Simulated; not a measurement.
**LiNH (quartet): PBE, BLYP, r2SCAN, B97M-V, PBE0, B3LYP over vertical spin and charge gaps, def2-QZVPP**

How well do these functionals follow the top wave-function level for LiNH (quartet) over vertical spin and charge gaps?

Method: def2-QZVPP, all electrons in the functionals; program: unnamed code, Gaussian basis.

The runs, in order: PBE, BLYP, r2SCAN, B97M-V, PBE0, B3LYP, at charge 0, quartet; charge 0, doublet; charge 0, sextet; charge 1, triplet; charge 1, quintet.

### Step 1. The system

The geometry is a PBE0/def2-TZVP stationary point (not a proven minimum).

3 atoms, charge 0, spin multiplicity 4.

Atoms are counted from 1 here; the program's logs count them from 0.

Bond lengths: N1–Li2 2.110 Å, N1–H3 1.035 Å. Angles: Li2–N1–H3 180.0°.

Geometry (Å):

```
N     0.00000    0.00000    0.35820
Li    0.00000    0.00000   -1.75170
H     0.00000    0.00000    1.39350
```

No dispersion term is added; B97M-V holds VV10 nonlocal correlation. B3LYP takes the VWN-RPA correlation.

The geometry shown and the zero of energy belong to the point charge 0, quartet. The yardstick, UCCSD(T), and other wave-function levels (R restricted, U unrestricted, valence and pair active spaces) come from earlier runs.

### Step 2. PBE, charge 0, quartet

in.yaml

```yaml
crystal:
  periodic: [false, false, false]
  atoms:
    - {symbol: N, position_ang: [0.000000, 0.000000, 0.358200]}
    - {symbol: Li, position_ang: [0.000000, 0.000000, -1.751700]}
    - {symbol: H, position_ang: [0.000000, 0.000000, 1.393500]}
basis:
  gaussian: {orbitals: "def2-QZVPP.json"}
magnetization: {spin_polarized: true, initial_magnetization: 3}
hamiltonian: {xc: {name: PBE}}
output: {orbitals: {seedname: orbitals}}
```

Run with:

```
$ dft run in.yaml --threads 1 --pin off --events-out ev --progress --plain --max-ram 2393MiB
```

Output, shortened:

```text
Functional definition: PBE
  name "PBE"
  cite "Perdew, Burke & Ernzerhof, Phys. Rev. Lett. 77, 3865 (1996) doi:10.1103/PhysRevLett.77.3865"
  parent pbe
[...]
404 factors; their error is unknown
[...]
mean field -1704.71835378 eV, -62.6472440019 hartree, gradient 3.9e-5 eV, S^2 3.754942; 1 other end points of the search recorded, 0 dependent functions left out
reference -1704.71840495 eV, -62.6472458824 hartree; 7, 4 occupied and 115, 118 virtual orbitals, 404 factors
Total energy: -1704.71840495 eV, -62.6472458824 hartree
```

Run time: 3.2 s. Hardware: 1 thread of Arm Neoverse V1, shared host.

From the report: ⟨S²⟩ of the determinant 3.755 (pure quartet: 3.75).

### Step 3. PBE, charge 0, doublet

Changes to in.yaml since step 2:

```diff
@@ -8,3 +8,3 @@
   gaussian: {orbitals: "def2-QZVPP.json"}
-magnetization: {spin_polarized: true, initial_magnetization: 3}
+magnetization: {spin_polarized: true, initial_magnetization: 1}
 hamiltonian: {xc: {name: PBE}}
```

The command is unchanged.

Output, shortened:

```text
Functional definition: PBE
  name "PBE"
  cite "Perdew, Burke & Ernzerhof, Phys. Rev. Lett. 77, 3865 (1996) doi:10.1103/PhysRevLett.77.3865"
  parent pbe
[...]
404 factors; their error is unknown
[...]
mean field -1706.53996782 eV, -62.7141870829 hartree, gradient 1.3e-5 eV, S^2 0.757969; 11 other end points of the search recorded, 0 dependent functions left out
reference -1706.54002945 eV, -62.7141893480 hartree; 6, 5 occupied and 116, 117 virtual orbitals, 404 factors
Total energy: -1706.54002945 eV, -62.7141893480 hartree
```

It took 11 s on 1 thread of Arm Neoverse V1, shared host.

From the report: ⟨S²⟩ of the determinant 0.758 (pure doublet: 0.75).

From charge 0, quartet: -175.8 kJ/mol.

### Step 4. PBE, charge 0, sextet

Changes to in.yaml since step 3:

```diff
@@ -8,3 +8,3 @@
   gaussian: {orbitals: "def2-QZVPP.json"}
-magnetization: {spin_polarized: true, initial_magnetization: 1}
+magnetization: {spin_polarized: true, initial_magnetization: 5}
 hamiltonian: {xc: {name: PBE}}
```

The command is unchanged.

Output, shortened:

```text
Functional definition: PBE
  name "PBE"
  cite "Perdew, Burke & Ernzerhof, Phys. Rev. Lett. 77, 3865 (1996) doi:10.1103/PhysRevLett.77.3865"
  parent pbe
[...]
404 factors; their error is unknown
[...]
mean field -1694.59414494 eV, -62.2751861895 hartree, gradient 2.5e-5 eV, S^2 8.751222; 4 other end points of the search recorded, 0 dependent functions left out
reference -1694.59419255 eV, -62.2751879389 hartree; 8, 3 occupied and 114, 119 virtual orbitals, 404 factors
Total energy: -1694.59419255 eV, -62.2751879389 hartree
```

It took 4.8 s on 1 thread of Arm Neoverse V1, shared host.

From the report: ⟨S²⟩ of the determinant 8.751 (pure sextet: 8.75).

From charge 0, quartet: +976.8 kJ/mol.

### Step 5. PBE, charge 1, triplet

Changes to in.yaml since step 4:

```diff
@@ -8,3 +8,4 @@
   gaussian: {orbitals: "def2-QZVPP.json"}
-magnetization: {spin_polarized: true, initial_magnetization: 5}
+total_charge: 1
+magnetization: {spin_polarized: true, initial_magnetization: 2}
 hamiltonian: {xc: {name: PBE}}
```

Same command.

Output, shortened:

```text
Functional definition: PBE
  name "PBE"
  cite "Perdew, Burke & Ernzerhof, Phys. Rev. Lett. 77, 3865 (1996) doi:10.1103/PhysRevLett.77.3865"
  parent pbe
[...]
404 factors; their error is unknown
[...]
mean field -1700.00023374 eV, -62.4738562884 hartree, gradient 1.8e-5 eV, S^2 2.005924; 0 other end points of the search recorded, 0 dependent functions left out
reference -1700.00026705 eV, -62.4738575125 hartree; 6, 4 occupied and 116, 118 virtual orbitals, 404 factors
Total energy: -1700.00026705 eV, -62.4738575125 hartree
```

Run time: 1.7 s. Hardware: 1 thread of Arm Neoverse V1, shared host.

From the report: ⟨S²⟩ of the determinant 2.006 (pure triplet: 2.00).

From charge 0, quartet: +455.2 kJ/mol.

### Step 6. PBE, charge 1, quintet

Changes to in.yaml since step 5:

```diff
@@ -9,3 +9,3 @@
 total_charge: 1
-magnetization: {spin_polarized: true, initial_magnetization: 2}
+magnetization: {spin_polarized: true, initial_magnetization: 4}
 hamiltonian: {xc: {name: PBE}}
```

Same command.

Output, shortened:

```text
Functional definition: PBE
  name "PBE"
  cite "Perdew, Burke & Ernzerhof, Phys. Rev. Lett. 77, 3865 (1996) doi:10.1103/PhysRevLett.77.3865"
  parent pbe
[...]
404 factors; their error is unknown
[...]
mean field -1689.83734050 eV, -62.1003768504 hartree, gradient 1.2e-5 eV, S^2 6.001024; 1 other end points of the search recorded, 0 dependent functions left out
reference -1689.83739783 eV, -62.1003789575 hartree; 7, 3 occupied and 115, 119 virtual orbitals, 404 factors
Total energy: -1689.83739783 eV, -62.1003789575 hartree
```

It took 4 s on 1 thread of Arm Neoverse V1, shared host.

From the report: ⟨S²⟩ of the determinant 6.001 (pure quintet: 6.00).

From charge 0, quartet: +1435.8 kJ/mol.

### Step 7. BLYP, charge 0, quartet

in.yaml

```yaml
crystal:
  periodic: [false, false, false]
  atoms:
    - {symbol: N, position_ang: [0.000000, 0.000000, 0.358200]}
    - {symbol: Li, position_ang: [0.000000, 0.000000, -1.751700]}
    - {symbol: H, position_ang: [0.000000, 0.000000, 1.393500]}
basis:
  gaussian: {orbitals: "def2-QZVPP.json"}
magnetization: {spin_polarized: true, initial_magnetization: 3}
hamiltonian: {xc: {name: BLYP}}
```

The command is unchanged.

Output, shortened:

```text
Functional definition: BLYP
  name "BLYP"
  cite "Becke, Phys. Rev. A 38, 3098 (1988) doi:10.1103/PhysRevA.38.3098"
  cite "Lee, Yang & Parr, Phys. Rev. B 37, 785 (1988) doi:10.1103/PhysRevB.37.785"
[...]
404 factors; their error is unknown
[...]
mean field -1706.78499896 eV, -62.7231918115 hartree, gradient 1.2e-5 eV, S^2 3.754679; 1 other end points of the search recorded, 0 dependent functions left out
reference -1706.78527420 eV, -62.7232019262 hartree; 7, 4 occupied and 115, 118 virtual orbitals, 404 factors
Total energy: -1706.78527420 eV, -62.7232019262 hartree
```

Run time: 3.1 s. Hardware: 1 thread of Arm Neoverse V1, shared host.

From the report: ⟨S²⟩ of the determinant 3.755 (pure quartet: 3.75).

### Step 8. BLYP, charge 0, doublet

Changes to in.yaml since step 7:

```diff
@@ -8,3 +8,3 @@
   gaussian: {orbitals: "def2-QZVPP.json"}
-magnetization: {spin_polarized: true, initial_magnetization: 3}
+magnetization: {spin_polarized: true, initial_magnetization: 1}
 hamiltonian: {xc: {name: BLYP}}
```

Launched as before.

Output, shortened:

```text
Functional definition: BLYP
  name "BLYP"
  cite "Becke, Phys. Rev. A 38, 3098 (1988) doi:10.1103/PhysRevA.38.3098"
  cite "Lee, Yang & Parr, Phys. Rev. B 37, 785 (1988) doi:10.1103/PhysRevB.37.785"
[...]
404 factors; their error is unknown
[...]
mean field -1708.72650488 eV, -62.7945408379 hartree, gradient 1.4e-5 eV, S^2 0.757748; 13 other end points of the search recorded, 0 dependent functions left out
reference -1708.72681939 eV, -62.7945523960 hartree; 6, 5 occupied and 116, 117 virtual orbitals, 404 factors
Total energy: -1708.72681939 eV, -62.7945523960 hartree
```

Run time: 12 s. Hardware: 1 thread of Arm Neoverse V1, shared host.

From the report: ⟨S²⟩ of the determinant 0.758 (pure doublet: 0.75).

From charge 0, quartet: -187.3 kJ/mol.

### Step 9. BLYP, charge 0, sextet

Changes to in.yaml since step 8:

```diff
@@ -8,3 +8,3 @@
   gaussian: {orbitals: "def2-QZVPP.json"}
-magnetization: {spin_polarized: true, initial_magnetization: 1}
+magnetization: {spin_polarized: true, initial_magnetization: 5}
 hamiltonian: {xc: {name: BLYP}}
```

Launched as before.

Output, shortened:

```text
Functional definition: BLYP
  name "BLYP"
  cite "Becke, Phys. Rev. A 38, 3098 (1988) doi:10.1103/PhysRevA.38.3098"
  cite "Lee, Yang & Parr, Phys. Rev. B 37, 785 (1988) doi:10.1103/PhysRevB.37.785"
[...]
404 factors; their error is unknown
[...]
mean field -1696.43326246 eV, -62.3427725117 hartree, gradient 2.3e-5 eV, S^2 8.751535; 4 other end points of the search recorded, 0 dependent functions left out
reference -1696.43354858 eV, -62.3427830262 hartree; 8, 3 occupied and 114, 119 virtual orbitals, 404 factors
Total energy: -1696.43354858 eV, -62.3427830262 hartree
```

Run time: 6.5 s. Hardware: 1 thread of Arm Neoverse V1, shared host.

From the report: ⟨S²⟩ of the determinant 8.752 (pure sextet: 8.75).

From charge 0, quartet: +998.8 kJ/mol.

### Step 10. BLYP, charge 1, triplet

Changes to in.yaml since step 9:

```diff
@@ -8,3 +8,4 @@
   gaussian: {orbitals: "def2-QZVPP.json"}
-magnetization: {spin_polarized: true, initial_magnetization: 5}
+total_charge: 1
+magnetization: {spin_polarized: true, initial_magnetization: 2}
 hamiltonian: {xc: {name: BLYP}}
```

The command is unchanged.

Output, shortened:

```text
Functional definition: BLYP
  name "BLYP"
  cite "Becke, Phys. Rev. A 38, 3098 (1988) doi:10.1103/PhysRevA.38.3098"
  cite "Lee, Yang & Parr, Phys. Rev. B 37, 785 (1988) doi:10.1103/PhysRevB.37.785"
[...]
404 factors; their error is unknown
[...]
mean field -1702.16210907 eV, -62.5533037413 hartree, gradient 3.4e-5 eV, S^2 2.005485; 0 other end points of the search recorded, 0 dependent functions left out
reference -1702.16234207 eV, -62.5533123040 hartree; 6, 4 occupied and 116, 118 virtual orbitals, 404 factors
Total energy: -1702.16234207 eV, -62.5533123040 hartree
```

It took 2 s on 1 thread of Arm Neoverse V1, shared host.

From the report: ⟨S²⟩ of the determinant 2.005 (pure triplet: 2.00).

From charge 0, quartet: +446.0 kJ/mol.

### Step 11. BLYP, charge 1, quintet

Changes to in.yaml since step 10:

```diff
@@ -9,3 +9,3 @@
 total_charge: 1
-magnetization: {spin_polarized: true, initial_magnetization: 2}
+magnetization: {spin_polarized: true, initial_magnetization: 4}
 hamiltonian: {xc: {name: BLYP}}
```

The command is unchanged.

Output, shortened:

```text
Functional definition: BLYP
  name "BLYP"
  cite "Becke, Phys. Rev. A 38, 3098 (1988) doi:10.1103/PhysRevA.38.3098"
  cite "Lee, Yang & Parr, Phys. Rev. B 37, 785 (1988) doi:10.1103/PhysRevB.37.785"
[...]
404 factors; their error is unknown
[...]
mean field -1691.82878676 eV, -62.1735611505 hartree, gradient 8.4e-6 eV, S^2 6.001294; 1 other end points of the search recorded, 0 dependent functions left out
reference -1691.82908848 eV, -62.1735722387 hartree; 7, 3 occupied and 115, 119 virtual orbitals, 404 factors
Total energy: -1691.82908848 eV, -62.1735722387 hartree
```

Wall time 4.5 s (1 thread of Arm Neoverse V1, shared host).

From the report: ⟨S²⟩ of the determinant 6.001 (pure quintet: 6.00).

From charge 0, quartet: +1443.1 kJ/mol.

### Step 12. r2SCAN, charge 0, quartet

Changes to in.yaml since step 11:

```diff
@@ -8,4 +8,3 @@
   gaussian: {orbitals: "def2-QZVPP.json"}
-total_charge: 1
-magnetization: {spin_polarized: true, initial_magnetization: 4}
-hamiltonian: {xc: {name: BLYP}}
+magnetization: {spin_polarized: true, initial_magnetization: 3}
+hamiltonian: {xc: {name: r2SCAN}}
```

The command is unchanged.

Output, shortened:

```text
Functional definition: r2SCAN
  name "r2SCAN"
  cite "Furness, Kaplan, Ning, Perdew & Sun, J. Phys. Chem. Lett. 11, 8208 (2020) doi:10.1021/acs.jpclett.0c02405"
  cite "Furness, Kaplan, Ning, Perdew & Sun, J. Phys. Chem. Lett. 11, 9248 (2020) doi:10.1021/acs.jpclett.0c03077"
  parent r2scan
[...]
404 factors; their error is unknown
[...]
mean field -1706.31495238 eV, -62.7059179182 hartree, gradient 5.2e-5 eV, S^2 3.759290; 0 other end points of the search recorded, 0 dependent functions left out
reference -1706.31499352 eV, -62.7059194300 hartree; 7, 4 occupied and 115, 118 virtual orbitals, 404 factors
Total energy: -1706.31499352 eV, -62.7059194300 hartree
```

Run time: 3.7 s. Hardware: 1 thread of Arm Neoverse V1, shared host.

From the report: ⟨S²⟩ of the determinant 3.759 (pure quartet: 3.75).

### Step 13. r2SCAN, charge 0, doublet

Changes to in.yaml since step 12:

```diff
@@ -8,3 +8,3 @@
   gaussian: {orbitals: "def2-QZVPP.json"}
-magnetization: {spin_polarized: true, initial_magnetization: 3}
+magnetization: {spin_polarized: true, initial_magnetization: 1}
 hamiltonian: {xc: {name: r2SCAN}}
```

Same command.

Output, shortened:

```text
Functional definition: r2SCAN
  name "r2SCAN"
  cite "Furness, Kaplan, Ning, Perdew & Sun, J. Phys. Chem. Lett. 11, 8208 (2020) doi:10.1021/acs.jpclett.0c02405"
  cite "Furness, Kaplan, Ning, Perdew & Sun, J. Phys. Chem. Lett. 11, 9248 (2020) doi:10.1021/acs.jpclett.0c03077"
  parent r2scan
[...]
404 factors; their error is unknown
[...]
mean field -1708.05988401 eV, -62.7700429729 hartree, gradient 2.0e-5 eV, S^2 0.762565; 5 other end points of the search recorded, 0 dependent functions left out
reference -1708.05993987 eV, -62.7700450257 hartree; 6, 5 occupied and 116, 117 virtual orbitals, 404 factors
Total energy: -1708.05993987 eV, -62.7700450257 hartree
```

Run time: 10 s. Hardware: 1 thread of Arm Neoverse V1, shared host.

From the report: ⟨S²⟩ of the determinant 0.763 (pure doublet: 0.75).

From charge 0, quartet: -168.4 kJ/mol.

### Step 14. r2SCAN, charge 0, sextet

Changes to in.yaml since step 13:

```diff
@@ -8,3 +8,3 @@
   gaussian: {orbitals: "def2-QZVPP.json"}
-magnetization: {spin_polarized: true, initial_magnetization: 1}
+magnetization: {spin_polarized: true, initial_magnetization: 5}
 hamiltonian: {xc: {name: r2SCAN}}
```

Launched as before.

Output, shortened:

```text
Functional definition: r2SCAN
  name "r2SCAN"
  cite "Furness, Kaplan, Ning, Perdew & Sun, J. Phys. Chem. Lett. 11, 8208 (2020) doi:10.1021/acs.jpclett.0c02405"
  cite "Furness, Kaplan, Ning, Perdew & Sun, J. Phys. Chem. Lett. 11, 9248 (2020) doi:10.1021/acs.jpclett.0c03077"
  parent r2scan
[...]
404 factors; their error is unknown
[...]
mean field -1696.40634314 eV, -62.3417832449 hartree, gradient 1.7e-5 eV, S^2 8.752782; 5 other end points of the search recorded, 0 dependent functions left out
reference -1696.40638254 eV, -62.3417846927 hartree; 8, 3 occupied and 114, 119 virtual orbitals, 404 factors
Total energy: -1696.40638254 eV, -62.3417846927 hartree
```

Wall time 9.5 s (1 thread of Arm Neoverse V1, shared host).

From the report: ⟨S²⟩ of the determinant 8.753 (pure sextet: 8.75).

From charge 0, quartet: +956.0 kJ/mol.

### Step 15. r2SCAN, charge 1, triplet

Changes to in.yaml since step 14:

```diff
@@ -8,3 +8,4 @@
   gaussian: {orbitals: "def2-QZVPP.json"}
-magnetization: {spin_polarized: true, initial_magnetization: 5}
+total_charge: 1
+magnetization: {spin_polarized: true, initial_magnetization: 2}
 hamiltonian: {xc: {name: r2SCAN}}
```

The command is unchanged.

Output, shortened:

```text
Functional definition: r2SCAN
  name "r2SCAN"
  cite "Furness, Kaplan, Ning, Perdew & Sun, J. Phys. Chem. Lett. 11, 8208 (2020) doi:10.1021/acs.jpclett.0c02405"
  cite "Furness, Kaplan, Ning, Perdew & Sun, J. Phys. Chem. Lett. 11, 9248 (2020) doi:10.1021/acs.jpclett.0c03077"
  parent r2scan
[...]
404 factors; their error is unknown
[...]
mean field -1701.77907270 eV, -62.5392274144 hartree, gradient 7.6e-6 eV, S^2 2.010628; 0 other end points of the search recorded, 0 dependent functions left out
reference -1701.77908323 eV, -62.5392278013 hartree; 6, 4 occupied and 116, 118 virtual orbitals, 404 factors
Total energy: -1701.77908323 eV, -62.5392278013 hartree
```

Run time: 3.5 s. Hardware: 1 thread of Arm Neoverse V1, shared host.

From the report: ⟨S²⟩ of the determinant 2.011 (pure triplet: 2.00).

From charge 0, quartet: +437.6 kJ/mol.

### Step 16. r2SCAN, charge 1, quintet

Changes to in.yaml since step 15:

```diff
@@ -9,3 +9,3 @@
 total_charge: 1
-magnetization: {spin_polarized: true, initial_magnetization: 2}
+magnetization: {spin_polarized: true, initial_magnetization: 4}
 hamiltonian: {xc: {name: r2SCAN}}
```

Launched as before.

Output, shortened:

```text
Functional definition: r2SCAN
  name "r2SCAN"
  cite "Furness, Kaplan, Ning, Perdew & Sun, J. Phys. Chem. Lett. 11, 8208 (2020) doi:10.1021/acs.jpclett.0c02405"
  cite "Furness, Kaplan, Ning, Perdew & Sun, J. Phys. Chem. Lett. 11, 9248 (2020) doi:10.1021/acs.jpclett.0c03077"
  parent r2scan
[...]
404 factors; their error is unknown
[...]
mean field -1691.63273800 eV, -62.1663564916 hartree, gradient 1.2e-5 eV, S^2 6.002254; 1 other end points of the search recorded, 0 dependent functions left out
reference -1691.63276402 eV, -62.1663574478 hartree; 7, 3 occupied and 115, 119 virtual orbitals, 404 factors
Total energy: -1691.63276402 eV, -62.1663574478 hartree
```

It took 7 s on 1 thread of Arm Neoverse V1, shared host.

From the report: ⟨S²⟩ of the determinant 6.002 (pure quintet: 6.00).

From charge 0, quartet: +1416.6 kJ/mol.

### Step 17. B97M-V, charge 0, quartet

Changes to in.yaml since step 16:

```diff
@@ -8,4 +8,3 @@
   gaussian: {orbitals: "def2-QZVPP.json"}
-total_charge: 1
-magnetization: {spin_polarized: true, initial_magnetization: 4}
-hamiltonian: {xc: {name: r2SCAN}}
+magnetization: {spin_polarized: true, initial_magnetization: 3}
+hamiltonian: {xc: {name: B97M-V}}
```

The command is unchanged.

Output, shortened:

```text
Functional definition: B97M-V
  name "B97M-V"
  cite "Mardirossian & Head-Gordon, J. Chem. Phys. 142, 074111 (2015) doi:10.1063/1.4907719"
  cite "Becke, J. Chem. Phys. 107, 8554 (1997) doi:10.1063/1.475007"
  cite "Vydrov & Van Voorhis, J. Chem. Phys. 133, 244103 (2010) doi:10.1063/1.3521275"
  # Of w^i u^j: cxij and so on, Table III.
[...]
  gx(w, u) = cx00 + cx01*u + cx02*u^2 + (cx10 + cx11*u)*w
[...]
  gos(w, u) = cos00 + cos01*u + cos03*u^3 + cos10*w + cos32*w^3*u^2
[...]
      + integral(e_c_pw_mod_opposite_spin*gos(b97_w_opposite, b97_u_opposite)) + vv10(b, c)
404 factors; their error is unknown
[...]
mean field -1707.62943763 eV, -62.7542243602 hartree, gradient 6.2e-5 eV, S^2 3.759106; 0 other end points of the search recorded, 0 dependent functions left out
reference -1707.62950433 eV, -62.7542268113 hartree; 7, 4 occupied and 115, 118 virtual orbitals, 404 factors
Total energy: -1707.62950433 eV, -62.7542268113 hartree
```

Run time: 7.5 s. Hardware: 1 thread of Arm Neoverse V1, shared host; peak memory 0.25 GiB.

From the report: ⟨S²⟩ of the determinant 3.759 (pure quartet: 3.75).

### Step 18. B97M-V, charge 0, doublet

Changes to in.yaml since step 17:

```diff
@@ -8,3 +8,3 @@
   gaussian: {orbitals: "def2-QZVPP.json"}
-magnetization: {spin_polarized: true, initial_magnetization: 3}
+magnetization: {spin_polarized: true, initial_magnetization: 1}
 hamiltonian: {xc: {name: B97M-V}}
```

Launched as before.

Output, shortened:

```text
Functional definition: B97M-V
  name "B97M-V"
  cite "Mardirossian & Head-Gordon, J. Chem. Phys. 142, 074111 (2015) doi:10.1063/1.4907719"
  cite "Becke, J. Chem. Phys. 107, 8554 (1997) doi:10.1063/1.475007"
  cite "Vydrov & Van Voorhis, J. Chem. Phys. 133, 244103 (2010) doi:10.1063/1.3521275"
  # Of w^i u^j: cxij and so on, Table III.
[...]
  gx(w, u) = cx00 + cx01*u + cx02*u^2 + (cx10 + cx11*u)*w
[...]
  gos(w, u) = cos00 + cos01*u + cos03*u^3 + cos10*w + cos32*w^3*u^2
[...]
      + integral(e_c_pw_mod_opposite_spin*gos(b97_w_opposite, b97_u_opposite)) + vv10(b, c)
404 factors; their error is unknown
[...]
mean field -1709.37725170 eV, -62.8184553425 hartree, gradient 2.9e-5 eV, S^2 0.763195; 10 other end points of the search recorded, 0 dependent functions left out
reference -1709.37734679 eV, -62.8184588371 hartree; 6, 5 occupied and 116, 117 virtual orbitals, 404 factors
Total energy: -1709.37734679 eV, -62.8184588371 hartree
```

Wall time 25 s (1 thread of Arm Neoverse V1, shared host); peak memory 0.26 GiB.

From the report: ⟨S²⟩ of the determinant 0.763 (pure doublet: 0.75).

From charge 0, quartet: -168.6 kJ/mol.

### Step 19. B97M-V, charge 0, sextet

Changes to in.yaml since step 18:

```diff
@@ -8,3 +8,3 @@
   gaussian: {orbitals: "def2-QZVPP.json"}
-magnetization: {spin_polarized: true, initial_magnetization: 1}
+magnetization: {spin_polarized: true, initial_magnetization: 5}
 hamiltonian: {xc: {name: B97M-V}}
```

Same command.

Output, shortened:

```text
Functional definition: B97M-V
  name "B97M-V"
  cite "Mardirossian & Head-Gordon, J. Chem. Phys. 142, 074111 (2015) doi:10.1063/1.4907719"
  cite "Becke, J. Chem. Phys. 107, 8554 (1997) doi:10.1063/1.475007"
  cite "Vydrov & Van Voorhis, J. Chem. Phys. 133, 244103 (2010) doi:10.1063/1.3521275"
  # Of w^i u^j: cxij and so on, Table III.
[...]
  gx(w, u) = cx00 + cx01*u + cx02*u^2 + (cx10 + cx11*u)*w
[...]
  gos(w, u) = cos00 + cos01*u + cos03*u^3 + cos10*w + cos32*w^3*u^2
[...]
      + integral(e_c_pw_mod_opposite_spin*gos(b97_w_opposite, b97_u_opposite)) + vv10(b, c)
404 factors; their error is unknown
[...]
mean field -1697.56773233 eV, -62.3844635104 hartree, gradient 2.1e-5 eV, S^2 8.753259; 6 other end points of the search recorded, 0 dependent functions left out
reference -1697.56779773 eV, -62.3844659138 hartree; 8, 3 occupied and 114, 119 virtual orbitals, 404 factors
Total energy: -1697.56779773 eV, -62.3844659138 hartree
```

Run time: 18 s. Hardware: 1 thread of Arm Neoverse V1, shared host; peak memory 0.25 GiB.

From the report: ⟨S²⟩ of the determinant 8.753 (pure sextet: 8.75).

From charge 0, quartet: +970.8 kJ/mol.

(Continued in part 2 of 2.)
